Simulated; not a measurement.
# CH₄S (triplet): one geometry, many settings at distance C1–H5 along a hydrogen transfer = 1.013 Å

Aim: run CH₄S (triplet) at one geometry under a spread of methods and options, and see what each costs and gives.

Method: the settings change from run to run; program: unnamed code, Gaussian basis.

5 further runs of the same task are left out: 1 for a mislabelled method, 2 that didn't finish, 2 set aside as unsound or not needed.

## Step 1: The system

The geometry derives from fragments relaxed apart (PBE0/def2-TZVP) and kept rigid, so it is no stationary point. A hydrogen atom is moved between rigid fragments.

6 atoms, charge 0, spin multiplicity 3.

Atoms are counted from 1 here; the program's logs count them from 0.

Bond lengths: C1–H2 1.090 Å, C1–H3 1.090 Å, C1–H4 1.090 Å, C1–H5 1.013 Å. Angles: H2–C1–H3 109.5°, H2–C1–H4 109.5°, H2–C1–H5 109.5°, H3–C1–H4 109.5°, H3–C1–H5 109.5°, H4–C1–H5 109.5°.

## Step 2: HF/cc-pVDZ

The input, in.yaml:

```yaml
crystal:
  periodic: [false, false, false]
  atoms:
    - {symbol: C, position_ang: [-2.121288, 0.000000, 0.000000]}
    - {symbol: H, position_ang: [-2.484494, 1.027301, 0.000000]}
    - {symbol: H, position_ang: [-2.484494, -0.513650, 0.889668]}
    - {symbol: H, position_ang: [-2.484494, -0.513650, -0.889669]}
    - {symbol: H, position_ang: [-1.108288, 0.000000, 0.000000]}
    - {symbol: S, position_ang: [1.063712, 0.000000, 0.000000]}
basis:
  gaussian: {orbitals: cc-pVDZ}
magnetization: {spin_polarized: false, initial_magnetization: 2}
hamiltonian: {xc: hf}
output: {forces: true, orbitals: {seedname: orbitals}}
```

Command:

```sh
> dft run in.yaml --threads 1 --pin off --events-out ev --progress --plain --max-ram 2393MiB
```

Log:

```text
Functional definition: HF
  name "HF"
  cite "Fock, Z. Phys. 61, 126 (1930) doi:10.1007/BF01340294"
  parent pbe
  exchange = exact_x
  correlation = 0
493 factors; integrals over basis functions are off by at most 1.2e-3 eV
mean field evaluation 1: about -11908.3657 eV, gradient 2.0e1 eV
mean field evaluation 2: about -11908.4038 eV, gradient 2.0e1 eV
mean field evaluation 4: about -11909.7482 eV, gradient 1.7e0 eV
mean field evaluation 8: about -11909.7619 eV, gradient 2.8e-4 eV
mean field evaluation 16: about -11839.3942 eV, gradient 4.9e1 eV
mean field evaluation 32: about -11909.7619 eV, gradient 3.7e-5 eV
mean field evaluation 64: about -11909.6499 eV, gradient 1.7e0 eV
mean field evaluation 96: about -11909.7619 eV, gradient 2.4e-4 eV
mean field evaluation 128: about -11909.7619 eV, gradient 4.0e-4 eV
mean field -11909.76185933 eV, -437.6756756040 hartree, gradient 2.7e-6 eV, S^2 2.000000; 3 other end points of the search recorded, 0 dependent functions left out
the calculation of the forces begins
reference -11909.76185933 eV, -437.6756756040 hartree; 14, 12 occupied and 38, 40 virtual orbitals, 493 factors
Total energy: -11909.76185933 eV, -437.6756756040 hartree
Atom 0 at    -2.121288     0.000000     0.000000 Å, force    -3.525370    -0.019937    -0.000000 eV/Å
Atom 1 at    -2.484494     1.027301     0.000000 Å, force    -0.064971     0.038999    -0.000000 eV/Å
Atom 2 at    -2.484494    -0.513650     0.889668 Å, force    -0.061561    -0.009849     0.033735 eV/Å
Atom 3 at    -2.484494    -0.513650    -0.889669 Å, force    -0.061561    -0.009849    -0.033735 eV/Å
Atom 4 at    -1.108288     0.000000     0.000000 Å, force     2.812705    -0.000682     0.000000 eV/Å
Atom 5 at     1.063712     0.000000     0.000000 Å, force     0.900758     0.001318     0.000000 eV/Å
Dipole moment:    -0.037087    -0.000144     0.000000 e Å
```

Run time: 0.93 s. Hardware: 1 thread of Arm Neoverse V2, shared host.

## Step 3: NEVPT2(8,5)/6-31G

Edit in.yaml of step 2 so:

```diff
@@ -10,5 +10,5 @@
 basis:
-  gaussian: {orbitals: cc-pVDZ}
+  gaussian: {orbitals: 6-31G, fitting: {mean_field: def2-universal-jkfit}}
 magnetization: {spin_polarized: false, initial_magnetization: 2}
-hamiltonian: {xc: hf}
-output: {forces: true, orbitals: {seedname: orbitals}}
+correlation: {method: sc_nevpt2, electrons: all, active_space: {window: {electrons: 8, orbitals: 5}}}
+scf: {lower_state_search: full}
```

Launched as before.

Log, cut to the lines that bear on the results:

```text
Functional definition: HF
  name "HF"
  cite "Fock, Z. Phys. 61, 126 (1930) doi:10.1007/BF01340294"
  parent pbe
[...]
275 factors; integrals over basis functions are off by at most 4.2e-2 eV
[...]
mean field -11908.68807442 eV, -437.6362147363 hartree, gradient 1.0e-6 eV, S^2 2.000000; 15 other end points of the search recorded, 0 dependent functions left out
reference -11908.68807442 eV, -437.6362147363 hartree; 14, 12 occupied and 16, 18 virtual orbitals, 275 factors
state -11908.68809408 eV, -437.6362154588 hartree
state -11908.68809408 eV, -437.6362154588 hartree; corrected -11911.83103338 eV, -437.7517163478 hartree
WARN: 3 active orbitals are nearly empty or full. The corrections depend on them more than the energy does, and are more stable in an active space without them
Total energy: -11911.83103338 eV, -437.7517163478 hartree
```

It took 1 s on 1 thread of Arm Neoverse V2, shared host.

From the report: 25 determinants; active occupations 2.00, 2.00, 2.00, 1.00, 1.00. The report marks this result as in doubt.

## Step 4: HF/6-31G

Edit in.yaml of step 3 so:

```diff
@@ -10,5 +10,5 @@
 basis:
-  gaussian: {orbitals: 6-31G, fitting: {mean_field: def2-universal-jkfit}}
-magnetization: {spin_polarized: false, initial_magnetization: 2}
-correlation: {method: sc_nevpt2, electrons: all, active_space: {window: {electrons: 8, orbitals: 5}}}
-scf: {lower_state_search: full}
+  gaussian: {orbitals: 6-31G}
+magnetization: {spin_polarized: true, initial_magnetization: 2}
+hamiltonian: {xc: hf}
+output: {forces: true, orbitals: {seedname: orbitals}}
```

Launched as before.

Log, cut to the lines that bear on the results:

```text
Functional definition: HF
  name "HF"
  cite "Fock, Z. Phys. 61, 126 (1930) doi:10.1007/BF01340294"
  parent pbe
[...]
395 factors; integrals over basis functions are off by at most 2.1e-4 eV
[...]
mean field -11908.70653386 eV, -437.6368931082 hartree, gradient 7.3e-6 eV, S^2 2.002379; 3 other end points of the search recorded, 0 dependent functions left out
[...]
reference -11908.70653386 eV, -437.6368931082 hartree; 14, 12 occupied and 16, 18 virtual orbitals, 395 factors
Total energy: -11908.70653386 eV, -437.6368931082 hartree
Atom 0 at    -2.121288     0.000000     0.000000 Å, force    -3.376922    -0.019256    -0.000000 eV/Å
Atom 1 at    -2.484494     1.027301     0.000000 Å, force     0.026354    -0.258537     0.000000 eV/Å
Atom 2 at    -2.484494    -0.513650     0.889668 Å, force     0.031177     0.138988    -0.224627 eV/Å
Atom 3 at    -2.484494    -0.513650    -0.889669 Å, force     0.031177     0.138988     0.224627 eV/Å
Atom 4 at    -1.108288     0.000000     0.000000 Å, force     2.365438    -0.001238     0.000000 eV/Å
Atom 5 at     1.063712     0.000000     0.000000 Å, force     0.922776     0.001055     0.000000 eV/Å
Dipole moment:    -0.046680    -0.000097    -0.000000 e Å
```

Run time: 0.51 s. Hardware: 1 thread of Arm Neoverse V2, shared host.

From the report: ⟨S²⟩ of the determinant 2.002 (pure triplet: 2.00).

## Step 5: MP2 on ROHF/6-31G*

Edit in.yaml of step 4 so:

```diff
@@ -10,5 +10,7 @@
 basis:
-  gaussian: {orbitals: 6-31G}
-magnetization: {spin_polarized: true, initial_magnetization: 2}
-hamiltonian: {xc: hf}
-output: {forces: true, orbitals: {seedname: orbitals}}
+  gaussian: {orbitals: "6-31G*"}
+magnetization: {spin_polarized: false, initial_magnetization: 2}
+correlation: {method: mp2, electrons: outside_noble_gas}
+accuracy: high
+scf: {lower_state_search: full}
+output: {forces: true}
```

The command is unchanged.

Log, cut to the lines that bear on the results:

```text
Functional definition: HF
  name "HF"
  cite "Fock, Z. Phys. 61, 126 (1930) doi:10.1007/BF01340294"
  parent pbe
[...]
818 factors; integrals over basis functions are off by at most 3.8e-9 eV
[...]
mean field -11909.12079245 eV, -437.6521168304 hartree, gradient 3.7e-8 eV, S^2 2.000000; 13 other end points of the search recorded, 0 dependent functions left out
[...]
6 core orbitals not correlated: weight in the atoms' cores, before any rotation towards them, 1.000 or more for the frozen orbitals, at most 0.000 for the correlated occupied ones
reference -11909.12079245 eV, -437.6521168304 hartree; 8, 6 occupied and 28, 30 virtual orbitals, 818 factors
second order -5.98008590 eV of doubles, -0.07285466 eV of singles
[...]
Total energy: -11915.17373300 eV, -437.8745582930 hartree
Atom 0 at    -2.121288     0.000000     0.000000 Å, force    -3.471368    -0.018573    -0.000000 eV/Å
Atom 1 at    -2.484494     1.027301     0.000000 Å, force    -0.047303     0.015941    -0.000000 eV/Å
Atom 2 at    -2.484494    -0.513650     0.889668 Å, force    -0.043751     0.001187     0.014609 eV/Å
Atom 3 at    -2.484494    -0.513650    -0.889669 Å, force    -0.043751     0.001187    -0.014609 eV/Å
Atom 4 at    -1.108288     0.000000     0.000000 Å, force     2.888613    -0.001005     0.000000 eV/Å
Atom 5 at     1.063712     0.000000     0.000000 Å, force     0.717559     0.001263    -0.000000 eV/Å
Dipole moment:    -0.052472    -0.000051     0.000000 e Å
```

Run time: 2.7 s. Hardware: 1 thread of Arm Neoverse V2, shared host.

## Step 6: CCSD(T) on UHF/6-31G

Edit in.yaml of step 5 so:

```diff
@@ -10,7 +10,5 @@
 basis:
-  gaussian: {orbitals: "6-31G*"}
-magnetization: {spin_polarized: false, initial_magnetization: 2}
-correlation: {method: mp2, electrons: outside_noble_gas}
-accuracy: high
-scf: {lower_state_search: full}
-output: {forces: true}
+  gaussian: {orbitals: 6-31G}
+magnetization: {spin_polarized: true, initial_magnetization: 2}
+correlation: {method: ccsd_t, electrons: valence}
+scf: {lower_state_search: off}
```

Launched as before.

Log, cut to the lines that bear on the results:

```text
Functional definition: HF
  name "HF"
  cite "Fock, Z. Phys. 61, 126 (1930) doi:10.1007/BF01340294"
  parent pbe
[...]
395 factors; integrals over basis functions are off by at most 2.1e-4 eV
[...]
mean field -11908.70653386 eV, -437.6368931082 hartree, gradient 1.1e-6 eV, S^2 2.002379; 0 other end points of the search recorded, 0 dependent functions left out
6 core orbitals not correlated: weight in the atoms' cores, before any rotation towards them, 1.000 or more for the frozen orbitals, at most 0.000 for the correlated occupied ones
reference -11908.70653386 eV, -437.6368931082 hartree; 8, 6 occupied and 16, 18 virtual orbitals, 395 factors
second order -3.19927990 eV of doubles, -0.00000000 eV of singles
cycle   1  -3.66604642 eV  change   -4.7e-1 eV  update   4.7e-2
[...]
cycle   8  -3.86567947 eV  change   -3.8e-6 eV  update   1.2e-5
perturbative correction -0.05131372 eV, -0.0018857446 hartree
Total energy: -11912.62352706 eV, -437.7808399530 hartree
Checks for a lower state left out: stability, starts, cluster_reference, orbital_swaps, neighbouring_geometries, increment
```

Run time: 0.42 s. Hardware: 1 thread of Arm Neoverse V2, shared host.

From the report: ⟨S²⟩ of the determinant 2.002 (pure triplet: 2.00); correlation -3.9170 eV; T1 0.006; largest double amplitude 0.05.

## Step 7: BCCD(T) on UHF/6-31G

Edit in.yaml of step 6 so:

```diff
@@ -12,3 +12,2 @@
 magnetization: {spin_polarized: true, initial_magnetization: 2}
-correlation: {method: ccsd_t, electrons: valence}
-scf: {lower_state_search: off}
+correlation: {method: bccd_t, electrons: outside_noble_gas, diis_vectors: 12}
```

The command is unchanged.

Log, cut to the lines that bear on the results:

```text
Functional definition: HF
  name "HF"
  cite "Fock, Z. Phys. 61, 126 (1930) doi:10.1007/BF01340294"
  parent pbe
[...]
395 factors; integrals over basis functions are off by at most 2.1e-4 eV
[...]
mean field -11908.70653386 eV, -437.6368931082 hartree, gradient 1.1e-6 eV, S^2 2.002379; 10 other end points of the search recorded, 0 dependent functions left out
determinant -11908.70653386 eV, -437.6368931082 hartree, with singles and doubles -11912.57238034 eV, -437.7789603459 hartree
determinant -11908.50548304 eV, -437.6295046269 hartree, with singles and doubles -11912.32725596 eV, -437.7699521911 hartree
determinant -11908.70653386 eV, -437.6368931082 hartree, with singles and doubles -11912.57220376 eV, -437.7789538567 hartree
determinant -11908.50548304 eV, -437.6295046269 hartree, with singles and doubles -11912.32718885 eV, -437.7699497249 hartree
6 core orbitals not correlated: weight in the atoms' cores, before any rotation towards them, 1.000 or more for the frozen orbitals, at most 0.000 for the correlated occupied ones
reference -11908.70653386 eV, -437.6368931082 hartree; 8, 6 occupied and 16, 18 virtual orbitals, 395 factors
second order -3.19927990 eV of doubles, -0.00000000 eV of singles
cycle   1  -3.86310475 eV  change    2.6e-3 eV  update   1.9e-3
[...]
cycle   6  -3.86235181 eV  change   -8.4e-7 eV  update   2.8e-6
perturbative correction -0.05437077 eV, -0.0019980890 hartree
Total energy: -11912.62325644 eV, -437.7808300080 hartree
```

Wall time 1.6 s (1 thread of Arm Neoverse V2, shared host).

From the report: ⟨S²⟩ of the determinant 2.002 (pure triplet: 2.00); correlation -3.9167 eV; largest double amplitude 0.05.

## Step 8: BCCD(T)/STO-3G

Edit in.yaml of step 7 so:

```diff
@@ -10,4 +10,5 @@
 basis:
-  gaussian: {orbitals: 6-31G}
-magnetization: {spin_polarized: true, initial_magnetization: 2}
+  gaussian: {orbitals: STO-3G}
+magnetization: {spin_polarized: false, initial_magnetization: 2}
+hamiltonian: {xc: {name: PBE}}
 correlation: {method: bccd_t, electrons: outside_noble_gas, diis_vectors: 12}
```

Same command.

Log, cut to the lines that bear on the results:

```text
Functional definition: PBE
  name "PBE"
  cite "Perdew, Burke & Ernzerhof, Phys. Rev. Lett. 77, 3865 (1996) doi:10.1103/PhysRevLett.77.3865"
  parent pbe
[...]
209 factors; integrals over basis functions are off by at most 1.4e-5 eV
[...]
mean field -11794.50226595 eV, -433.4399636729 hartree, gradient 2.6e-10 eV, S^2 2.000000; 11 other end points of the search recorded, 0 dependent functions left out
[...]
6 core orbitals not correlated: weight in the atoms' cores, before any rotation towards them, 1.000 or more for the frozen orbitals, at most 0.000 for the correlated occupied ones
reference -11778.19794138 eV, -432.8407907963 hartree; 8, 6 occupied and 4, 6 virtual orbitals, 209 factors
second order -1.49671775 eV of doubles, -0.07385666 eV of singles
cycle   1  -1.96109411 eV  change   -3.9e-1 eV  update   4.3e-2
[...]
cycle  20  -2.14769023 eV  change    1.7e-5 eV  update   8.8e-6
perturbative correction -0.00372099 eV, -0.0001367438 hartree
Total energy: -11780.34935260 eV, -432.9198537005 hartree
```

Wall time 8 s (1 thread of Arm Neoverse V2, shared host).

From the report: correlation -2.1514 eV; largest double amplitude 0.07.

## Step 9: CISD/cc-pVDZ

Edit in.yaml of step 8 so:

```diff
@@ -10,5 +10,5 @@
 basis:
-  gaussian: {orbitals: STO-3G}
+  gaussian: {orbitals: cc-pVDZ}
 magnetization: {spin_polarized: false, initial_magnetization: 2}
-hamiltonian: {xc: {name: PBE}}
-correlation: {method: bccd_t, electrons: outside_noble_gas, diis_vectors: 12}
+correlation: {active_space: {ras: {orbitals: [12, 2, 38], electrons: 26, max_holes: 2, max_particles: 2}, fixed_orbitals: true}}
+output: {forces: true}
```

Same command.

Log, cut to the lines that bear on the results:

```text
Functional definition: HF
  name "HF"
  cite "Fock, Z. Phys. 61, 126 (1930) doi:10.1007/BF01340294"
  parent pbe
[...]
493 factors; integrals over basis functions are off by at most 1.2e-3 eV
[...]
mean field -11909.76185933 eV, -437.6756756040 hartree, gradient 2.7e-6 eV, S^2 2.000000; 8 other end points of the search recorded, 0 dependent functions left out
reference -11909.76185933 eV, -437.6756756040 hartree; 14, 12 occupied and 38, 40 virtual orbitals, 493 factors
state -11917.29727931 eV, -437.9525971805 hartree
[...]
Total energy: -11917.29727931 eV, -437.9525971805 hartree
Atom 0 at    -2.121288     0.000000     0.000000 Å, force    -3.602330    -0.019164    -0.000000 eV/Å
Atom 1 at    -2.484494     1.027301     0.000000 Å, force    -0.135811     0.267458    -0.000000 eV/Å
Atom 2 at    -2.484494    -0.513650     0.889668 Å, force    -0.133179    -0.124633     0.232332 eV/Å
Atom 3 at    -2.484494    -0.513650    -0.889669 Å, force    -0.133179    -0.124633    -0.232332 eV/Å
Atom 4 at    -1.108288     0.000000     0.000000 Å, force     3.297492    -0.000374     0.000000 eV/Å
Atom 5 at     1.063712     0.000000     0.000000 Å, force     0.707005     0.001345     0.000000 eV/Å
Dipole moment:    -0.043525    -0.000113     0.000000 e Å
```

It took 53 s on 1 thread of Arm Neoverse V2, shared host; peak memory 0.44 GiB.

From the report: 889,216 determinants.

## Step 10: The runs in one table

Where basis and cores are those of an earlier UCCSDT(Q)/cc-pVDZ run (-11917.9227 eV), and the state is the same kind, the miss against it is given. † marks a result that the program doubts.

```
                           level         correlated  functions  energy (eV)  from UCCSDT(Q) (meV)    time
                      HF/cc-pVDZ                            52  -11909.7619                8160.8  0.93 s
             NEVPT2(8,5)/6-31G †                all         30  -11911.8310                           1 s
                        HF/6-31G                            30  -11908.7065                        0.51 s
              MP2 on ROHF/6-31G*  outside noble gas         42  -11915.1737                         2.7 s
            CCSD(T) on UHF/6-31G            valence         30  -11912.6235                        0.42 s
            BCCD(T) on UHF/6-31G  outside noble gas         30  -11912.6233                         1.6 s
BCCD(T)/STO-3G (on PBE orbitals)  outside noble gas         18  -11780.3494                           8 s
                    CISD/cc-pVDZ                all         52  -11917.2973                          53 s
```

## Step 11: Outcome

```
quantity                         value
    runs                             8
quickest  CCSD(T) on UHF/6-31G, 0.42 s
 slowest            CISD/cc-pVDZ, 53 s
```

What this shows: Total energies in different bases, with other cores or another treatment of relativity can't be set against each other. CISD/cc-pVDZ took 125 times as long as CCSD(T) on UHF/6-31G; the jobs differ in more than the method. Hartree-Fock, CASSCF and CASCI lack dynamic correlation by design.
